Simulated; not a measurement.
# SiH4 (singlet): correlated methods under varied settings at scale of all distances = 1.475, part 2 of 2

Gaussian basis; the settings change from run to run. The steps go on from the part before.

### 6 BCCD/6-31G

File in.yaml:

```yaml
crystal:
  periodic: [false, false, false]
  atoms:
    - {symbol: Si, position_ang: [0.000000, 0.000000, 0.000000]}
    - {symbol: H, position_ang: [1.262379, 1.266649, 1.263825]}
    - {symbol: H, position_ang: [-1.267838, -1.260276, 1.264732]}
    - {symbol: H, position_ang: [-1.260727, 1.261914, -1.270195]}
    - {symbol: H, position_ang: [1.266186, -1.268287, -1.258362]}
basis:
  gaussian: {orbitals: 6-31G}
magnetization: {spin_polarized: true, initial_magnetization: 0}
hamiltonian: {xc: {name: PBE0}}
correlation: {method: bccd, electrons: all}
scf: {omitted_lower_state_checks: [cluster_reference]}
output: {forces: true}
```

Launch:

```bash
$ dft run in.yaml --threads 1 --pin off --events-out ev --progress --plain --max-ram 2393MiB
```

The log of the run:

```text
Functional definition: PBE0
  name "PBE0"
  cite "Adamo & Barone, J. Chem. Phys. 110, 6158 (1999) doi:10.1063/1.478522"
  cite "Perdew, Burke & Ernzerhof, Phys. Rev. Lett. 77, 3865 (1996) doi:10.1103/PhysRevLett.77.3865"
  parent pbe
  parameter a = 0.25
  parameter kappa = 0.804
  parameter beta = 0.06672455060314922
  exchange = (1 - a)*pbe_x(kappa = kappa, mu = beta*pi^2/3) + a*exact_x
  correlation = pbe_c(beta = beta)
these checks for a lower state are left out or cut short: cluster_reference
268 factors; integrals over basis functions are off by at most 1.6e-4 eV
mean field evaluation 1: about -7930.3735 eV, gradient 3.5e0 eV
mean field evaluation 2: about -7930.3706 eV, gradient 3.5e0 eV
mean field evaluation 4: about -7930.5076 eV, gradient 1.1e-1 eV
mean field evaluation 8: about -7930.5080 eV, gradient 1.1e-3 eV
mean field evaluation 16: about -7930.5071 eV, gradient 1.0e-1 eV
mean field -7930.50800920 eV, -291.4407938465 hartree, gradient 4.4e-6 eV, S^2 0.000000; 2 other end points of the search recorded, 0 dependent functions left out
reference -7915.07051768 eV, -290.8734764972 hartree; 9, 9 occupied and 12, 12 virtual orbitals, 268 factors
second order -3.00581694 eV of doubles, -0.22402238 eV of singles
cycle   1  -3.91805605 eV  change   -7.1e-1 eV  update   1.2e-1
cycle   2  -4.44065974 eV  change   -5.2e-1 eV  update   5.6e-2
cycle   3  -4.53234884 eV  change   -9.2e-2 eV  update   1.3e-2
cycle   4  -4.53221098 eV  change    1.4e-4 eV  update   3.1e-3
cycle   5  -4.53782262 eV  change   -5.6e-3 eV  update   1.6e-3
cycle   6  -4.53542657 eV  change    2.4e-3 eV  update   7.3e-4
cycle   7  -4.53588142 eV  change   -4.5e-4 eV  update   2.5e-4
cycle   8  -4.53606537 eV  change   -1.8e-4 eV  update   6.8e-5
cycle   9  -4.53596918 eV  change    9.6e-5 eV  update   1.5e-5
cycle  10  -4.53597812 eV  change   -8.9e-6 eV  update   2.7e-6
cycle  11  -4.53597746 eV  change    6.6e-7 eV  update   6.1e-7
cycle  12  -4.53597750 eV  change   -3.9e-8 eV  update   1.8e-7
WARN: the results are in doubt because among natural orbitals full CI differs from the method by -0.201 eV
the calculation of the forces begins
Total energy: -7919.60649518 eV, -291.0401705956 hartree
Atom 0 at     0.000000     0.000000     0.000000 Å, force    -0.000000    -0.000000    -0.000000 eV/Å
Atom 1 at     1.262379     1.266649     1.263825 Å, force    -1.506551    -1.511647    -1.508277 eV/Å
Atom 2 at    -1.267838    -1.260276     1.264732 Å, force     1.513066     1.504041    -1.509359 eV/Å
Atom 3 at    -1.260727     1.261914    -1.270195 Å, force     1.504579    -1.505996     1.515878 eV/Å
Atom 4 at     1.266186    -1.268287    -1.258362 Å, force    -1.511094     1.513602     1.501757 eV/Å
Dipole moment:     0.000000     0.000000     0.000000 e Å
In doubt: among natural orbitals full CI differs from the method by -0.201 eV
Checks for a lower state left out: cluster_reference
```

Run time: 2 s. Hardware: 1 thread of Intel Xeon Platinum 8488C, shared host.

From the report: ⟨S²⟩ of the determinant 0.000 (pure singlet: 0.00); correlation -4.5360 eV; largest double amplitude 0.13. Mind the lines of doubt at the end of the log.

### 7 BCCD on RHF/def2-SVP

File in.yaml:

```yaml
crystal:
  periodic: [false, false, false]
  atoms:
    - {symbol: Si, position_ang: [0.000000, 0.000000, 0.000000]}
    - {symbol: H, position_ang: [1.262379, 1.266649, 1.263825]}
    - {symbol: H, position_ang: [-1.267838, -1.260276, 1.264732]}
    - {symbol: H, position_ang: [-1.260727, 1.261914, -1.270195]}
    - {symbol: H, position_ang: [1.266186, -1.268287, -1.258362]}
basis:
  gaussian: {orbitals: def2-SVP, point_charges: [{charge: 1.00, position_ang: [4.226, 0.412, 0.781]}]}
magnetization: {spin_polarized: false}
correlation: {method: bccd, electrons: outside_noble_gas}
```

The command is unchanged.

The log of the run:

```text
Functional definition: HF
  name "HF"
  cite "Fock, Z. Phys. 61, 126 (1930) doi:10.1007/BF01340294"
  parent pbe
  exchange = exact_x
  correlation = 0
370 factors; integrals over basis functions are off by at most 8.4e-4 eV
mean field evaluation 1: about -7913.6672 eV, gradient 9.3e0 eV
mean field evaluation 2: about -7913.6675 eV, gradient 9.3e0 eV
mean field evaluation 4: about -7914.1861 eV, gradient 1.0e0 eV
mean field evaluation 8: about -7914.1945 eV, gradient 2.4e-6 eV
mean field -7914.19454426 eV, -290.8412850680 hartree, gradient 2.9e-6 eV, S^2 0.000000; 0 other end points of the search recorded, 0 dependent functions left out; unrestricted orbitals would lower it
mean field evaluation 16: about -7914.3038 eV, gradient 4.4e0 eV
5 core orbitals not correlated: weight in the atoms' cores, before any rotation towards them, 1.000 or more for the frozen orbitals, at most 0.000 for the correlated occupied ones
reference -7914.19454426 eV, -290.8412850680 hartree; 4, 4 occupied and 29, 29 virtual orbitals, 370 factors
second order -3.66057373 eV of doubles, -0.00000000 eV of singles
cycle   1  -4.44468263 eV  change   -7.8e-1 eV  update   1.1e-1
cycle   2  -4.96675650 eV  change   -5.2e-1 eV  update   5.4e-2
cycle   3  -5.02377639 eV  change   -5.7e-2 eV  update   1.3e-2
cycle   4  -5.02056039 eV  change    3.2e-3 eV  update   3.1e-3
cycle   5  -5.02382054 eV  change   -3.3e-3 eV  update   1.3e-3
cycle   6  -5.02275599 eV  change    1.1e-3 eV  update   6.8e-4
cycle   7  -5.02258001 eV  change    1.8e-4 eV  update   3.2e-4
cycle   8  -5.02286470 eV  change   -2.8e-4 eV  update   1.3e-4
cycle   9  -5.02278351 eV  change    8.1e-5 eV  update   4.5e-5
cycle  10  -5.02277348 eV  change    1.0e-5 eV  update   2.4e-5
cycle  11  -5.02277746 eV  change   -4.0e-6 eV  update   1.1e-5
cycle  12  -5.02278346 eV  change   -6.0e-6 eV  update   4.1e-6
WARN: the results are in doubt because among natural orbitals full CI differs from the method by -0.121 eV
Total energy: -7919.21732772 eV, -291.0258689556 hartree
In doubt: among natural orbitals full CI differs from the method by -0.121 eV
```

Wall time 0.36 s (1 thread of Intel Xeon Platinum 8488C, shared host).

From the report: correlation -5.0228 eV; largest double amplitude 0.12. The program marks this result as in doubt; its last lines say why.

### 8 NEVPT2(2,3)/def2-SVP

in.yaml, as its differences from that of step 7:

```diff
@@ -9,4 +9,4 @@
 basis:
-  gaussian: {orbitals: def2-SVP, point_charges: [{charge: 1.00, position_ang: [4.226, 0.412, 0.781]}]}
-magnetization: {spin_polarized: false}
-correlation: {method: bccd, electrons: outside_noble_gas}
+  gaussian: {orbitals: def2-SVP}
+correlation: {method: sc_nevpt2, electrons: valence, active_space: {window: {electrons: 2, orbitals: 3}, states: [{multiplicity: 1, weights: [0.5, 1, 0.5]}]}}
+scf: {lower_state_search: light}
```

Launched as before.

The log of the run:

```text
Functional definition: HF
  name "HF"
  cite "Fock, Z. Phys. 61, 126 (1930) doi:10.1007/BF01340294"
  parent pbe
  exchange = exact_x
  correlation = 0
622 factors; integrals over basis functions are off by at most 1.7e-7 eV
mean field evaluation 1: about -7913.5045 eV, gradient 9.1e0 eV
mean field evaluation 2: about -7913.5048 eV, gradient 9.1e0 eV
mean field evaluation 4: about -7913.9895 eV, gradient 1.0e0 eV
mean field evaluation 8: about -7913.9980 eV, gradient 1.2e-6 eV
mean field -7913.99802115 eV, -290.8340629769 hartree, gradient 1.3e-6 eV, S^2 0.000000; 0 other end points of the search recorded, 0 dependent functions left out; unrestricted orbitals would lower it
reference -7913.99802115 eV, -290.8340629769 hartree; 9, 9 occupied and 29, 29 virtual orbitals, 622 factors
state -7913.34442431 eV, -290.8100437357 hartree
state -7909.47241945 eV, -290.6677501820 hartree
state -7908.16790764 eV, -290.6198102571 hartree
state -7913.34442431 eV, -290.8100437357 hartree; corrected -7917.55956816 eV, -290.9649474153 hartree
state -7909.47241945 eV, -290.6677501820 hartree; corrected -7913.19867563 eV, -290.8046875708 hartree
state -7908.16790764 eV, -290.6198102571 hartree; corrected -7912.03445846 eV, -290.7619033787 hartree
Total energy: -7913.99784447 eV, -290.8340564839 hartree
```

Wall time 2.9 s (1 thread of Intel Xeon Platinum 8488C, shared host).

From the report: 9 determinants; active occupations (of the averaged states) 1.32, 0.43, 0.25.

### 9 MP2 on RHF/STO-3G

in.yaml, as its differences from that of step 8:

```diff
@@ -9,4 +9,6 @@
 basis:
-  gaussian: {orbitals: def2-SVP}
-correlation: {method: sc_nevpt2, electrons: valence, active_space: {window: {electrons: 2, orbitals: 3}, states: [{multiplicity: 1, weights: [0.5, 1, 0.5]}]}}
-scf: {lower_state_search: light}
+  gaussian: {orbitals: STO-3G}
+magnetization: {spin_polarized: false}
+correlation: {method: mp2, electrons: valence}
+scf: {lower_state_search: off}
+output: {forces: true}
```

Same command.

The log of the run:

```text
Functional definition: HF
  name "HF"
  cite "Fock, Z. Phys. 61, 126 (1930) doi:10.1007/BF01340294"
  parent pbe
  exchange = exact_x
  correlation = 0
these checks for a lower state are left out or cut short: starts, cluster_reference, orbital_swaps, neighbouring_geometries, increment
141 factors; integrals over basis functions are off by at most 5.9e-6 eV
mean field evaluation 1: about -7817.0165 eV, gradient 1.8e1 eV
mean field evaluation 2: about -7817.0259 eV, gradient 1.8e1 eV
mean field evaluation 4: about -7819.2928 eV, gradient 1.4e0 eV
mean field evaluation 8: about -7819.3121 eV, gradient 5.1e-6 eV
mean field -7819.31205278 eV, -287.3544178197 hartree, gradient 1.5e-6 eV, S^2 0.000000; 0 other end points of the search recorded, 0 dependent functions left out; unrestricted orbitals would lower it
5 core orbitals not correlated: weight in the atoms' cores, before any rotation towards them, 1.000 or more for the frozen orbitals, at most 0.000 for the correlated occupied ones
reference -7819.31205278 eV, -287.3544178197 hartree; 4, 4 occupied and 4, 4 virtual orbitals, 141 factors
second order -3.59122387 eV of doubles, -0.00000000 eV of singles
the calculation of the forces begins
Total energy: -7822.90327665 eV, -287.4863928626 hartree
Atom 0 at     0.000000     0.000000     0.000000 Å, force     0.000000    -0.000000    -0.000001 eV/Å
Atom 1 at     1.262379     1.266649     1.263825 Å, force    -2.806299    -2.815791    -2.809513 eV/Å
Atom 2 at    -1.267838    -1.260276     1.264732 Å, force     2.818434     2.801623    -2.811529 eV/Å
Atom 3 at    -1.260727     1.261914    -1.270195 Å, force     2.802627    -2.805265     2.823674 eV/Å
Atom 4 at     1.266186    -1.268287    -1.258362 Å, force    -2.814762     2.819433     2.797369 eV/Å
Dipole moment:    -0.000000     0.000000     0.000000 e Å
Checks for a lower state left out: starts, cluster_reference, orbital_swaps, neighbouring_geometries, increment
```

Run time: 0.09 s. Hardware: 1 thread of Intel Xeon Platinum 8488C, shared host.

### 10 MRCISD+Q(relaxed)(2,2)/cc-pVDZ

in.yaml, as its differences from that of step 9:

```diff
@@ -9,6 +9,4 @@
 basis:
-  gaussian: {orbitals: STO-3G}
-magnetization: {spin_polarized: false}
-correlation: {method: mp2, electrons: valence}
-scf: {lower_state_search: off}
-output: {forces: true}
+  gaussian: {orbitals: cc-pVDZ}
+hamiltonian: {pseudopotentials: {relativity: scalar}}
+correlation: {method: fic_mrcisd_q_relaxed, electrons: outside_noble_gas, active_space: {window: {electrons: 2, orbitals: 2}}}
```

Launched as before.

The log of the run:

```text
Functional definition: HF
  name "HF"
  cite "Fock, Z. Phys. 61, 126 (1930) doi:10.1007/BF01340294"
  parent pbe
  exchange = exact_x
  correlation = 0
353 factors; integrals over basis functions are off by at most 1.4e-3 eV
mean field evaluation 1: about -7930.8654 eV, gradient 8.8e0 eV
mean field evaluation 2: about -7930.8660 eV, gradient 8.8e0 eV
mean field evaluation 4: about -7931.3655 eV, gradient 1.0e0 eV
mean field evaluation 8: about -7931.3740 eV, gradient 1.1e-4 eV
mean field -7931.37397860 eV, -291.4726176351 hartree, gradient 1.7e-6 eV, S^2 0.000000; 0 other end points of the search recorded, 0 dependent functions left out; unrestricted orbitals would lower it
reference -7931.37397860 eV, -291.4726176351 hartree; 9, 9 occupied and 29, 29 virtual orbitals, 353 factors
state -7932.29328357 eV, -291.5064014695 hartree
contracted CI cycle   1: correlation 0.00000000 eV, 0.0000000000 hartree, residual 1.24e1 eV
contracted CI cycle   2: correlation -3.64777777 eV, -0.1340533605 hartree, residual 2.97e0 eV
contracted CI cycle   3: correlation -3.92866999 eV, -0.1443759593 hartree, residual 1.16e0 eV
contracted CI cycle   4: correlation -3.96348808 eV, -0.1456555004 hartree, residual 4.20e-1 eV
contracted CI cycle   5: correlation -3.96823863 eV, -0.1458300797 hartree, residual 1.63e-1 eV
contracted CI cycle   6: correlation -3.96906036 eV, -0.1458602778 hartree, residual 7.65e-2 eV
contracted CI cycle   7: correlation -3.96930102 eV, -0.1458691218 hartree, residual 4.30e-2 eV
contracted CI cycle   8: correlation -3.96936257 eV, -0.1458713839 hartree, residual 1.94e-2 eV
contracted CI cycle   9: correlation -3.96937381 eV, -0.1458717970 hartree, residual 7.23e-3 eV
contracted CI cycle  10: correlation -3.96937525 eV, -0.1458718499 hartree, residual 2.92e-3 eV
contracted CI cycle  11: correlation -3.96937544 eV, -0.1458718571 hartree, residual 9.29e-4 eV
contracted CI cycle  12: correlation -3.96937547 eV, -0.1458718579 hartree, residual 2.97e-4 eV
state -7932.29328357 eV, -291.5064014695 hartree; corrected -7936.88873086 eV, -291.6752810426 hartree
Total energy: -7936.88873086 eV, -291.6752810426 hartree
Relativity: scalar
```

It took 0.51 s on 1 thread of Intel Xeon Platinum 8488C, shared host.

From the report: 4 determinants; active occupations 1.88, 0.12.

### 11 The runs in one table

 † marks a result that the program doubts.

| level | correlated | functions | energy (eV) | time |
| --- | --- | --- | --- | --- |
| CASCI(4,5)/6-31G (mean of several states) † |  | 21 | -7914.6539 | 0.18 s |
| MP2 on RHF/6-31G | outside noble gas | 21 | -7918.0261 | 0.36 s |
| CCSD(T) on UHF/STO-3G † | outside noble gas | 13 | -7825.2332 | 0.97 s |
| NEVPT4(SD)(4,2)/STO-3G † | all | 13 | -7824.8271 | 0.3 s |
| BCCD/6-31G (on PBE0 orbitals) † | all | 21 | -7919.6065 | 2 s |
| BCCD on RHF/def2-SVP (beside a point charge) † | outside noble gas | 38 | -7919.2173 | 0.36 s |
| NEVPT2(2,3)/def2-SVP (mean of several states) | valence | 38 | -7913.9978 | 2.9 s |
| MP2 on RHF/STO-3G | valence | 13 | -7822.9033 | 0.09 s |
| MRCISD+Q(relaxed)(2,2)/cc-pVDZ (relativity set) | outside noble gas | 38 | -7936.8887 | 0.51 s |

### 12 Results

What follows sums up all 2 parts.

| quantity | value |
| --- | --- |
| runs | 9 |
| quickest | MP2 on RHF/STO-3G, 0.09 s |
| slowest | NEVPT2(2,3)/def2-SVP (mean of several states), 2.9 s |

**Reading.** Total energies in different bases, with other cores or another treatment of relativity can't be set against each other. NEVPT2(2,3)/def2-SVP (mean of several states) took 32 times as long as MP2 on RHF/STO-3G; the jobs differ in more than the method.
